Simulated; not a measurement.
**SiH5 (doublet): one geometry, many settings at distance H1–H2 along a hydrogen transfer = 0.830 Å**

What do other methods and options give for SiH5 (doublet) at this geometry, and how long do they take?

Computed with an electronic-structure code, Gaussian basis. Level: the settings change from run to run.

5 further runs of the same task are left out: 5 that didn't finish.

## 1. What is computed

The geometry derives from fragments relaxed apart (PBE0/def2-TZVP) and kept rigid, so it is no stationary point. A hydrogen atom is moved between rigid fragments.

6 atoms, charge 0, spin multiplicity 2.

Atoms are counted from 1 here; the program's logs count them from 0.

Bond lengths: H1–H2 0.830 Å, Si3–H4 1.486 Å, Si3–H5 1.486 Å, Si3–H6 1.486 Å. Angles: H4–Si3–H5 111.3°, H4–Si3–H6 111.3°, H5–Si3–H6 111.3°.

Coordinates:

```csv
atom,x (Å),y (Å),z (Å)
H1,-2.6781,0.0000,0.0000
H2,-1.8481,0.0000,0.0000
Si3,0.1029,0.0000,0.0000
H4,0.5529,-1.4163,0.0000
H5,0.5529,0.7081,-1.2265
H6,0.5529,0.7081,1.2265
```

## 2. BCCD/6-31G

in.yaml reads:

```yaml
crystal:
  periodic: [false, false, false]
  atoms:
    - {symbol: H, position_ang: [-2.678089, 0.000000, -0.000001]}
    - {symbol: H, position_ang: [-1.848089, 0.000000, -0.000001]}
    - {symbol: Si, position_ang: [0.102911, 0.000000, 0.000000]}
    - {symbol: H, position_ang: [0.552884, -1.416253, 0.000000]}
    - {symbol: H, position_ang: [0.552885, 0.708126, -1.226511]}
    - {symbol: H, position_ang: [0.552884, 0.708127, 1.226511]}
basis:
  gaussian: {orbitals: 6-31G}
magnetization: {spin_polarized: false, initial_magnetization: 1}
hamiltonian: {xc: {name: PBE0}}
correlation: {method: bccd, electrons: valence}
accuracy: high
```

On the command line:

```console
> dft run in.yaml --threads 1 --pin off --events-out ev --progress --plain --max-ram 2393MiB
```

The log of the run, shortened:

```text
Functional definition: PBE0
  name "PBE0"
  cite "Adamo & Barone, J. Chem. Phys. 110, 6158 (1999) doi:10.1063/1.478522"
  cite "Perdew, Burke & Ernzerhof, Phys. Rev. Lett. 77, 3865 (1996) doi:10.1103/PhysRevLett.77.3865"
  parent pbe
[...]
534 factors; integrals over basis functions are off by at most 3.5e-9 eV
[...]
mean field -7951.29352873 eV, -292.2046476004 hartree, gradient 3.2e-8 eV, S^2 0.750000; 0 other end points of the search recorded, 0 dependent functions left out
5 core orbitals not correlated: weight in the atoms' cores, before any rotation towards them, 1.000 or more for the frozen orbitals, at most 0.000 for the correlated occupied ones
reference -7936.36463194 eV, -291.6560207625 hartree; 5, 4 occupied and 13, 14 virtual orbitals, 534 factors
second order -1.94838965 eV of doubles, -0.15460686 eV of singles
cycle   1  -2.60055487 eV  change   -5.0e-1 eV  update   5.7e-2
[...]
cycle  20  -2.83493114 eV  change  -1.1e-10 eV  update  8.1e-10
Total energy: -7939.19956308 eV, -291.7602025603 hartree
```

Wall time 3 s (1 thread of Intel Xeon Platinum 8259CL at 2.50GHz, shared host).

From the report: correlation -2.8349 eV; largest double amplitude 0.04.

## 3. CCSD on ROHF/6-31G

Edit in.yaml of step 2 so:

```diff
@@ -12,4 +12,4 @@
 magnetization: {spin_polarized: false, initial_magnetization: 1}
-hamiltonian: {xc: {name: PBE0}}
-correlation: {method: bccd, electrons: valence}
+correlation: {method: ccsd, electrons: outside_noble_gas}
 accuracy: high
+scf: {lower_state_search: off}
```

Launched as before.

The log of the run, shortened:

```text
Functional definition: HF
  name "HF"
  cite "Fock, Z. Phys. 61, 126 (1930) doi:10.1007/BF01340294"
  parent pbe
[...]
534 factors; integrals over basis functions are off by at most 3.5e-9 eV
[...]
mean field -7936.52026112 eV, -291.6617400295 hartree, gradient 2.7e-8 eV, S^2 0.750000; 0 other end points of the search recorded, 0 dependent functions left out
5 core orbitals not correlated: weight in the atoms' cores, before any rotation towards them, 1.000 or more for the frozen orbitals, at most 0.000 for the correlated occupied ones
reference -7936.52026112 eV, -291.6617400295 hartree; 5, 4 occupied and 13, 14 virtual orbitals, 534 factors
second order -1.88838412 eV of doubles, -0.04768271 eV of singles
cycle   1  -2.44697325 eV  change   -5.1e-1 eV  update   5.9e-2
[...]
cycle  20  -2.71307229 eV  change  -7.5e-10 eV  update  8.1e-10
Total energy: -7939.23333341 eV, -291.7614435972 hartree
Checks for a lower state left out: stability, starts, cluster_reference, orbital_swaps, neighbouring_geometries, increment
```

Wall time 0.63 s (1 thread of Intel Xeon Platinum 8259CL at 2.50GHz, shared host).

From the report: correlation -2.7131 eV; T1 0.018; largest double amplitude 0.04.

## 4. CCSD on ROHF/6-31G

Edit in.yaml of step 3 so:

```diff
@@ -12,4 +12,3 @@
 magnetization: {spin_polarized: false, initial_magnetization: 1}
-correlation: {method: ccsd, electrons: outside_noble_gas}
-accuracy: high
-scf: {lower_state_search: off}
+correlation: {method: ccsd, electrons: all}
+scf: {lower_state_search: full}
```

The command is unchanged.

The log of the run, shortened:

```text
Functional definition: HF
  name "HF"
  cite "Fock, Z. Phys. 61, 126 (1930) doi:10.1007/BF01340294"
  parent pbe
[...]
300 factors; integrals over basis functions are off by at most 7.9e-4 eV
[...]
mean field -7936.52014944 eV, -291.6617359254 hartree, gradient 8.3e-6 eV, S^2 0.750000; 3 other end points of the search recorded, 0 dependent functions left out
reference -7936.52014944 eV, -291.6617359254 hartree; 10, 9 occupied and 13, 14 virtual orbitals, 300 factors
second order -1.98559136 eV of doubles, -0.04780830 eV of singles
cycle   1  -2.53703985 eV  change   -5.0e-1 eV  update   5.9e-2
[...]
cycle   8  -2.80272407 eV  change    2.9e-6 eV  update   1.8e-5
Total energy: -7939.32287352 eV, -291.7647341354 hartree
```

Run time: 0.57 s. Hardware: 1 thread of Intel Xeon Platinum 8259CL at 2.50GHz, shared host.

From the report: correlation -2.8027 eV; T1 0.013; largest double amplitude 0.04.

## 5. MRCISD+Q(5,7)/STO-3G

Edit in.yaml of step 4 so:

```diff
@@ -10,5 +10,4 @@
 basis:
-  gaussian: {orbitals: 6-31G}
+  gaussian: {orbitals: STO-3G}
 magnetization: {spin_polarized: false, initial_magnetization: 1}
-correlation: {method: ccsd, electrons: all}
-scf: {lower_state_search: full}
+correlation: {method: fic_mrcisd_q, electrons: all, active_space: {window: {electrons: 5, orbitals: 7}}}
```

The command is unchanged.

The log of the run, shortened:

```text
Functional definition: HF
  name "HF"
  cite "Fock, Z. Phys. 61, 126 (1930) doi:10.1007/BF01340294"
  parent pbe
[...]
152 factors; integrals over basis functions are off by at most 4.2e-5 eV
[...]
mean field -7846.79426595 eV, -288.3643705256 hartree, gradient 2.0e-6 eV, S^2 0.750000; 0 other end points of the search recorded, 0 dependent functions left out
reference -7846.79426595 eV, -288.3643705256 hartree; 10, 9 occupied and 4, 5 virtual orbitals, 152 factors
state -7847.96581455 eV, -288.4074241423 hartree
contracted CI cycle   1: correlation 0.00000000 eV, 0.0000000000 hartree, residual 7.49e0 eV
contracted CI cycle   2: correlation -1.02203853 eV, -0.0375592231 hartree, residual 3.02e0 eV
contracted CI cycle   3: correlation -1.09623661 eV, -0.0402859524 hartree, residual 5.13e-1 eV
contracted CI cycle   4: correlation -1.09908538 eV, -0.0403906426 hartree, residual 8.17e-2 eV
[...]
contracted CI cycle   1: correlation 0.00000000 eV, 0.0000000000 hartree, residual 8.00e0 eV
contracted CI cycle   2: correlation -1.18791264 eV, -0.0436549842 hartree, residual 3.21e0 eV
contracted CI cycle   3: correlation -1.26477436 eV, -0.0464796003 hartree, residual 4.99e-1 eV
contracted CI cycle   4: correlation -1.26724209 eV, -0.0465702880 hartree, residual 7.00e-2 eV
contracted CI cycle   5: correlation -1.26730085 eV, -0.0465724472 hartree, residual 1.52e-2 eV
contracted CI cycle   6: correlation -1.26730343 eV, -0.0465725422 hartree, residual 3.58e-3 eV
contracted CI cycle   7: correlation -1.26730360 eV, -0.0465725484 hartree, residual 1.03e-3 eV
state -7847.79348056 eV, -288.4010909850 hartree; corrected -7849.10445223 eV, -288.4492683053 hartree
state -7847.79348056 eV, -288.4010909850 hartree; corrected -7849.10445223 eV, -288.4492683053 hartree
WARN: the results are in doubt because another end's mean lies 0.172 eV lower, and its corrected mean 0.006 eV higher
Total energy: -7849.10445223 eV, -288.4492683053 hartree
In doubt: another end's mean lies 0.172 eV lower, and its corrected mean 0.006 eV higher
```

It took 4.3 s on 1 thread of Intel Xeon Platinum 8259CL at 2.50GHz, shared host.

From the report: 365 determinants; active occupations 1.98, 1.97, 1.00, 0.03, 0.02, 0.00, 0.00. Mind the lines of doubt at the end of the log.

## 6. All runs side by side

Where basis and cores are those of an earlier FCI/6-31G run (-7939.2706 eV), and the state is the same kind, the miss against it is given. † marks a result that the program doubts.

```csv
level,correlated,functions,energy (eV),from FCI (meV),time
BCCD/6-31G (on PBE0 orbitals),valence,23,-7939.1996,71.0,3 s
CCSD on ROHF/6-31G,outside noble gas,23,-7939.2333,37.3,0.63 s
CCSD on ROHF/6-31G,all,23,-7939.3229,,0.57 s
"MRCISD+Q(5,7)/STO-3G †",all,14,-7849.1045,,4.3 s
```

## 7. Summary of results

| quantity | value |
| --- | --- |
| runs | 4 |
| quickest | CCSD on ROHF/6-31G, 0.57 s |
| slowest | MRCISD+Q(5,7)/STO-3G †, 4.3 s |

What this shows: Total energies in different bases, with other cores or another treatment of relativity can't be set against each other. MRCISD+Q(5,7)/STO-3G † took 8 times as long as CCSD on ROHF/6-31G; the jobs differ in more than the method. Among the correlated runs with a miss given, it spans +37 to +71 meV. Cores frozen from Kohn-Sham orbitals shift the total energy.
